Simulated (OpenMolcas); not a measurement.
**SO2F2 (sulfuryl fluoride): M06-HF/ANO-RCC-VTZP (sfX2C, RICD fitting), part 1 of 2**

Aim: the vertical electron affinity of SO2F2 (sulfuryl fluoride) at M06-HF/ANO-RCC-VTZP (sfX2C, RICD fitting), from 2 runs. 

Program for the calculation: OpenMolcas 26.06.

**What was measured.**

From NIST CCCBDB, for the gas: dipole moment 1.12 D.

The runs below are set against these values where they give the same quantity.

## 1. The system as given

SO2F2 has 5 atoms, charge 0, and is taken as a singlet. As SMILES, `O=S(=O)(F)F`. Geometry: relaxed at PBE0-D4/def2-TZVP.

Bond lengths: O1–S2 1.404 Å, S2–O3 1.404 Å, S2–F4 1.539 Å, S2–F5 1.539 Å. Angles: O1–S2–O3 124.9°, O1–S2–F4 108.1°, O1–S2–F5 108.1°, O3–S2–F4 108.1°, O3–S2–F5 108.1°, F4–S2–F5 95.6°.

## 2. The energy at M06-HF/ANO-RCC-VTZP (sfX2C, RICD fitting)

geom.xyz

```xyz
5

O     -0.388200    -0.151100     1.421700
S      0.070900    -0.096900     0.095900
O      1.129600    -0.862200    -0.418700
F     -1.140900    -0.267600    -0.837400
F      0.328600     1.377800    -0.261400
```

job.input

```
>>> EXPORT MOLCAS_PRINT=2
&GATEWAY
COORD=geom.xyz
BASIS=ANO-RCC-VTZP
GROUP=NoSym
RICD
RX2C
&SEWARD
EXPERT
&SCF
KSDFT=M06HF
PRORBITALS=1 1
```

Command:

```sh
export MOLCAS_MEM=1860
pymolcas job.input > job.log
```

The program printed:

```text
--- Start Module: gateway ---

                                              &GATEWAY

                       available to each process: 1.9 GB of memory, 1 thread

++    Symmetry information:
      ---------------------

                    Character Table for C1

                             E
                    a        1  x, y, xy, Rz, z, xz, Ry, yz, Rx, I
--

++    Basis set information:
      ----------------------

      Basis set label: O.ANO-RCC...4S3P2D1F.

      Electronic valence basis set:
      ------------------
      Associated Effective Charge   8.000000 au
      Associated Actual Charge      8.000000 au
      Nuclear Model: Point charge

      Shell  nPrim  nBasis  Cartesian Spherical Contaminant
         s      14       4        X
         p       9       3        X
         d       4       2                 X
         f       3       1                 X

      Basis set label: S.ANO-RCC...5S4P2D1F.

      Electronic valence basis set:
      ------------------
      Associated Effective Charge  16.000000 au
      Associated Actual Charge     16.000000 au
      Nuclear Model: Point charge

      Shell  nPrim  nBasis  Cartesian Spherical Contaminant
         s      17       5        X
         p      12       4        X
         d       5       2                 X
         f       4       1                 X

      Basis set label: O.ANO-RCC...4S3P2D1F.

      Electronic valence basis set:
      ------------------
      Associated Effective Charge   8.000000 au
      Associated Actual Charge      8.000000 au
      Nuclear Model: Point charge

      Shell  nPrim  nBasis  Cartesian Spherical Contaminant
         s      14       4        X
         p       9       3        X
         d       4       2                 X
         f       3       1                 X

      Basis set label: F.ANO-RCC...4S3P2D1F.

      Electronic valence basis set:
      ------------------
      Associated Effective Charge   9.000000 au
      Associated Actual Charge      9.000000 au
      Nuclear Model: Point charge

      Shell  nPrim  nBasis  Cartesian Spherical Contaminant
         s      14       4        X
         p       9       3        X
         d       4       2                 X
         f       3       1                 X
--

++    Molecular structure info:
      -------------------------

                    ************************************************
                    **** Cartesian Coordinates / bohr, angstrom ****
                    ************************************************

     Center  Label                x              y              z                     x              y              z
        1      O1              -0.733592      -0.285538       2.686624             -0.388200      -0.151100       1.421700
        2      S2               0.133982      -0.183114       0.181225              0.070900      -0.096900       0.095900
        3      O3               2.134635      -1.629322      -0.791228              1.129600      -0.862200      -0.418700
        4      F4              -2.155989      -0.505691      -1.582457             -1.140900      -0.267600      -0.837400
        5      F5               0.620964       2.603665      -0.493974              0.328600       1.377800      -0.261400

                    ***************************************
                    *    InterNuclear Distances / bohr    *
                    ***************************************

               1 O1            2 S2            3 O3            4 F4            5 F5
    1 O1       0.000000
    2 S2       2.653337        0.000000
    3 O3       4.704034        2.653261        0.000000
    4 F4       4.505189        2.908366        4.505334        0.000000
    5 F5       4.505387        2.908468        4.505301        4.308637        0.000000

                    *******************************************
                    *    InterNuclear Distances / angstrom    *
                    *******************************************

               1 O1            2 S2            3 O3            4 F4            5 F5
    1 O1       0.000000
    2 S2       1.404085        0.000000
    3 O3       2.489267        1.404045        0.000000
    4 F4       2.384043        1.539041        2.384120        0.000000
    5 F5       2.384148        1.539095        2.384102        2.280032        0.000000

                    **************************************
                    *    Valence Bond Angles / degree    *
                    **************************************
                          Atom centers                 Phi
                      1 O1       2 S2       3 O3       124.86
                      1 O1       2 S2       4 F4       108.11
                      1 O1       2 S2       5 F5       108.12
                      3 O3       2 S2       4 F4       108.12
                      3 O3       2 S2       5 F5       108.11
                      4 F4       2 S2       5 F5        95.59
--

            Nuclear Potential Energy            291.83608108 au

--- Stop Module: gateway /rc=_RC_ALL_IS_WELL_ ---
--- Module gateway spent 1 second ---

--- Start Module: seward ---

                                              &SEWARD

                       available to each process: 1.9 GB of memory, 1 thread

 ###############################################################################
 ###    WARNING:  EXPERT option is ON!                                       ###
 ###############################################################################
               SEWARD will generate:
                  Multipole Moment integrals up to order  2
                  Kinetic Energy integrals
                  Nuclear Attraction integrals (point charge)
                  One-Electron Hamiltonian integrals
                  Velocity integrals
                  Relativistic X2C integrals
                  Orbital angular momentum around ( -0.0242   0.0331  -0.0327 )
                  Velocity quadrupole around ( -0.0242   0.0331  -0.0327 )
                  Atomic mean-field integrals
                  RI decomposed two-electron repulsion integrals stored Cholesky style
                   - acCD auxiliary basis
                   - CD Threshold:   1.00E-04

                   Integrals are discarded if absolute value <: 1.00E-14
                   Integral cutoff threshold is set to       <: 1.00E-16

            Nuclear Potential Energy            291.83608108 au

      Basis set specifications :
      Symmetry species         a
      Basis functions          154

--- Stop Module: seward /rc=_RC_ALL_IS_WELL_ ---
--- Module seward spent 8 seconds ---

--- Start Module: scf ---

                                                &SCF

                       available to each process: 1.9 GB of memory, 1 thread

++    Input section:
      --------------

      Header of the integral files:

      Cartesian coordinates in angstrom:
      -----------------------------------------------------
      No.  Label        X            Y            Z
      -----------------------------------------------------
       1   O1        -0.38820000  -0.15110000   1.42170000
       2   S2         0.07090000  -0.09690000   0.09590000
       3   O3         1.12960000  -0.86220000  -0.41870000
       4   F4        -1.14090000  -0.26760000  -0.83740000
       5   F5         0.32860000   1.37780000  -0.26140000
      -----------------------------------------------------
      Nuclear repulsion energy =  291.83608108
--

++    Orbital specifications:
      -----------------------

      Symmetry species               1
                                     a
      Frozen orbitals                0
      Occupied orbitals             25
      Secondary orbitals           129
      Deleted orbitals               0
      Total number of orbitals     154
      Number of basis functions    154
--

      Molecular charge                           0.000

      Numerical integration parameters
      --------------------------------
      Radial quadrature type:                         MHL
      Size of radial grid:                            75
      Lebedev angular grid:                           29
      Angular grid pruned with the crowding factor:  3.00E+00
                                 and fading factor:  6.00E+00
      Screening threshold for integral computation:   1.00E-11
      Radial quadrature accuracy:                     1.00E-25
      Maximum batch size:                             128
      AO values are stored on disk
      The same grid will be used for all iterations.

      DFT functional specifications
      -----------------------------
      Using Libxc version: 6.2.2
      Please cite the following reference:
      S. Lehtola, C. Steigemann, M. J.T. Oliveira, and M. A.L. Marques.,  SoftwareX 7, 1–5 (2018) doi:10.1016/j.softx.2017.11.002

      * Minnesota M06-HF hybrid exchange functional
      * Minnesota M06-HF correlation functional

++    Optimization specifications:
      ----------------------------

      SCF Algorithm: LK-RI/DF
      LK screening threshold:                     4.50E-02
      Local-Exchange (LK) algorithm.
       - the density matrix is decomposed
      The actual AO density is used
      Number of density matrices in core                 5
      Maximum number of NDDO SCF iterations            400
      Maximum number of HF SCF iterations              400
      Threshold for SCF energy change             1.00E-09
      Threshold for density matrix                1.00E-04
      Threshold for Fock matrix                   1.50E-04
      Threshold for linear dependence             1.00E-09
      Threshold at which DIIS is turned on        1.50E-01
      Maximum depth in the DIIS procedure                5
      Maximum depth in the BFGS Hessian update          30
      Threshold at which QNR/C2DIIS is turned on  7.50E-02
      Threshold for Norm(delta) (QNR/C2DIIS)      1.00E-03
      All orbitals punched on: SCFORB
--

      Input vectors read from INPORB
      Orbital file label: *Guess orbitals

++ Convergence information
                                   M06HF      iterations: Energy and convergence statistics

Iter     Tot. M06HF      One-elec.       Two-elec.     Energy      Max Dij or  Max Fij      DNorm      TNorm      AccCon     Time
         Energy          Energy          Energy        Change      Delta Norm                                                in Sec.
   1  -748.293878903 -1604.972978530   564.843018546   0.00E+00    5.84E-01*   2.44E-01*    1.01E+01   2.51E+02   None         2.
   2  -748.612005276 -1623.979772253   583.531685896  -3.18E-01*   1.11E-01*   1.88E-01*    1.18E+01   2.55E+02   EDIIS        2.
   3  -749.725028373 -1616.056762222   574.495652768  -1.11E+00*   3.97E-02*   4.22E-02*    1.09E+01   2.54E+02   c2DIIS       2.
   4  -749.781622341 -1615.536788644   573.919085221  -5.66E-02*   5.67E-02*   1.61E-02*    1.10E+01   2.53E+02   QNRc2DIIS    2.
   5  -749.782890004 -1616.286098158   574.667127073  -1.27E-03*   2.69E-02*   1.54E-02*    1.11E+01   2.54E+02   QNRc2DIIS    2.
   6  -749.786639468 -1616.233822319   574.611101769  -3.75E-03*   5.54E-03*   1.65E-03*    1.11E+01   2.54E+02   QNRc2DIIS    2.
   7  -749.786700533 -1616.039940526   574.417158913  -6.11E-05*   2.98E-03*   5.52E-04*    1.10E+01   2.54E+02   QNRc2DIIS    2.
   8  -749.786719309 -1616.094724817   574.471924426  -1.88E-05*   6.92E-04    1.28E-04     1.10E+01   2.54E+02   QNRc2DIIS    2.
   9  -749.786719769 -1616.102419255   574.479618405  -4.60E-07*   2.53E-04    1.17E-04     1.10E+01   2.54E+02   QNRc2DIIS    2.
  10  -749.786720039 -1616.099316496   574.476515376  -2.70E-07*   5.37E-05    1.61E-05     1.10E+01   2.54E+02   QNRc2DIIS    2.
  11  -749.786720046 -1616.098715415   574.475914287  -7.16E-09*   1.30E-05    2.60E-06     1.10E+01   2.54E+02   QNRc2DIIS    2.
  12  -749.786720046 -1616.098713871   574.475912743  -3.25E-10    3.09E-06    7.23E-07     1.10E+01   2.54E+02   QNRc2DIIS    2.

       Convergence after  12 Iterations
--

 *****************************************************************************************************************************
 *                                             SCF/KS-DFT Program, Final results                                             *
 *                                                       Final Results                                                       *
 *****************************************************************************************************************************

::    Total KS-DFT energy                            -749.7867200464
      One-electron energy                           -1616.0987138708
      Two-electron energy                             574.4759127431
      Nuclear repulsion energy                        291.8360810813
      Kinetic energy (interpolated)                   755.3664957562
      Virial theorem                                    0.9926131544
      Total spin, S(S+1)                                0.0000000000
      Total spin, S                                     0.0000000000
      Max non-diagonal density matrix element           0.0000025829
      Max non-diagonal Fock matrix element              0.0000002475

      All orbitals with orbital energies smaller than  E(LUMO)+0.5 are printed

++    Molecular orbitals:
      -------------------

      Title: RKS-DFT orbitals

      Molecular orbitals for symmetry species 1: a

          Orbital            1         2         3         4         5         6         7         8         9        10
          Energy          -91.8332  -26.0380  -26.0379  -20.2979  -20.2978   -8.9295   -6.8295   -6.8288   -6.8279   -1.6612
          Occ. No.          2.0000    2.0000    2.0000    2.0000    2.0000    2.0000    2.0000    2.0000    2.0000    2.0000

          Orbital           11        12        13        14        15        16        17        18        19        20
          Energy           -1.5798   -1.4286   -1.3497   -0.9672   -0.8793   -0.8276   -0.8237   -0.7770   -0.7538   -0.7345
          Occ. No.          2.0000    2.0000    2.0000    2.0000    2.0000    2.0000    2.0000    2.0000    2.0000    2.0000

          Orbital           21        22        23        24        25        26        27        28        29        30
          Energy           -0.6919   -0.6335   -0.6203   -0.5735   -0.5602    0.0679    0.1060    0.1141    0.1163    0.1325
          Occ. No.          2.0000    2.0000    2.0000    2.0000    2.0000    0.0000    0.0000    0.0000    0.0000    0.0000

          Orbital           31        32        33        34        35        36        37        38        39        40
          Energy            0.1616    0.2151    0.2213    0.2298    0.2378    0.2572    0.2649    0.2737    0.3364    0.4420
          Occ. No.          0.0000    0.0000    0.0000    0.0000    0.0000    0.0000    0.0000    0.0000    0.0000    0.0000

          Orbital           41        42        43        44        45
          Energy            0.4540    0.4659    0.4780    0.5353    0.5548
          Occ. No.          0.0000    0.0000    0.0000    0.0000    0.0000

--

++    Molecular charges:
      ------------------

      Mulliken charges per centre and basis function type
      ---------------------------------------------------

                O1      S2      O3      F4      F5
      1s       2.0044  2.0008  2.0044  2.0019  2.0019
      2s       1.9207  1.9444  1.9207  2.0003  2.0003
      2px      1.5551  2.0008  1.3077  1.5910  1.8843
      2pz      1.1475  2.0004  1.5531  1.7205  1.8760
      2py      1.6082  2.0015  1.4498  1.8891  1.4402
      3s       0.0122  1.3675  0.0122 -0.0073 -0.0073
      3px     -0.0041  0.6730  0.0000 -0.0117 -0.0111
      3pz      0.0014  0.6677 -0.0053 -0.0121 -0.0118
      3py     -0.0038  0.6720 -0.0012 -0.0094 -0.0103
      4s       0.0071 -0.0761  0.0071  0.0016  0.0016
      3d2+     0.0011  0.3151  0.0088  0.0032  0.0049
      3d1+     0.0096  0.3880  0.0067  0.0051  0.0004
      3d0      0.0122  0.3305  0.0045  0.0029  0.0018
      3d1-     0.0096  0.3098  0.0047  0.0019  0.0046
      3d2-     0.0010  0.2307  0.0089  0.0027  0.0041
      4px     -0.0020  0.0073 -0.0033 -0.0006 -0.0001
      4pz     -0.0043  0.0098 -0.0022 -0.0005 -0.0002
      4py     -0.0014  0.0049 -0.0022  0.0000 -0.0008
      5s       0.0000  0.0010  0.0000  0.0000  0.0000
      4d2+    -0.0003 -0.0018  0.0003  0.0004  0.0006
      4d1+     0.0004 -0.0011  0.0002  0.0004 -0.0001
      4d0      0.0003  0.0029 -0.0000  0.0003 -0.0001
      4d1-     0.0009  0.0094  0.0002  0.0004  0.0009
      4d2-    -0.0002  0.0010  0.0005  0.0001  0.0004
      5px      0.0000 -0.0060  0.0000  0.0000  0.0000
      5pz      0.0000 -0.0069  0.0000  0.0000  0.0000
      5py      0.0000 -0.0050  0.0000  0.0000  0.0000
      4f3+    -0.0000  0.0361  0.0006  0.0002  0.0004
      4f2+     0.0002  0.0367  0.0003  0.0004  0.0003
      4f1+     0.0011  0.0405  0.0005  0.0005  0.0000
      4f0      0.0014  0.0273  0.0004  0.0002  0.0002
      4f1-     0.0007  0.0407  0.0003  0.0000  0.0003
      4f2-     0.0003  0.0320  0.0008  0.0003  0.0001
      4f3-     0.0000  0.0222  0.0007  0.0002  0.0004
      Total    8.2794 15.0773  8.2793  9.1820  9.1821

      N-E     -0.2794  0.9227 -0.2793 -0.1820 -0.1821

      Total electronic charge=   50.000000

      Total            charge=   -0.000000
--

++    Static properties:
      ------------------

      LoProp Charges per center

                   O1       S2       O3       F4       F5
      Nuclear      8.0000  16.0000   8.0000   9.0000   9.0000
      Electronic  -8.7697 -13.6229  -8.7697  -9.4188  -9.4188

      Total       -0.7697   2.3771  -0.7697  -0.4188  -0.4188
--

++    Natural Bond Order analysis
      ---------------------------
      Based on LoProp computed density
      -------------------------------------------------------------------------------------
      Atom A       Atom B       Bond Order
      -------------------------------------------------------------------------------------
      NBO located      0.993 non-bonded electrons on atom O1
      NBO located      0.957 non-bonded electrons on atom O1
      NBO located      0.902 non-bonded electrons on atom O1
      NBO located      1.008 non-bonded electrons on atom S2
      NBO located      1.002 non-bonded electrons on atom S2
      NBO located      0.997 non-bonded electrons on atom S2
      NBO located      0.998 non-bonded electrons on atom S2
      NBO located      0.998 non-bonded electrons on atom S2
      NBO located      1.018 non-bonded electrons on atom O3
      NBO located      0.991 non-bonded electrons on atom O3
      NBO located      0.966 non-bonded electrons on atom O3
      NBO located      1.017 non-bonded electrons on atom F4
      NBO located      0.995 non-bonded electrons on atom F4
      NBO located      0.979 non-bonded electrons on atom F4
      NBO located      1.001 non-bonded electrons on atom F5
      NBO located      0.988 non-bonded electrons on atom F5
      NBO located      0.980 non-bonded electrons on atom F5
      The remaining    8.706 electrons are to be considered as diffuse
--

++    Molecular properties:
      ---------------------

      Charge (e):
                      =   -0.0000
      Dipole Moment (debye):
      Origin of the operator (angstrom)=   -0.0128    0.0175   -0.0173
                   X= -5.6962E-01               Y=  7.7836E-01               Z= -7.7100E-01           Total=  1.2348E+00
      Quadrupole Moment (debye*angstrom):
      Origin of the operator (angstrom)=   -0.0128    0.0175   -0.0173
                  XX= -3.4418E+01              XY=  1.4163E+00              XZ=  1.5504E+00              YY= -3.3419E+01
                  YZ= -2.0047E-01              ZZ= -3.5606E+01
      In traceless form (debye*angstrom)
                  XX=  9.4398E-02              XY=  2.1244E+00              XZ=  2.3255E+00              YY=  1.5926E+00
                  YZ= -3.0071E-01              ZZ= -1.6870E+00
--

--- Stop Module: scf /rc=_RC_ALL_IS_WELL_ ---
--- Module scf spent 22 seconds ---

.##################.
.# Happy landing! #.
.##################.

    Timing: Wall=31.97 User=30.81 System=1.15
```

It took 32 s on 1 thread of Arm Neoverse V2, shared host; peak memory 0.18 GiB.

(Continued in part 2 of 2.)
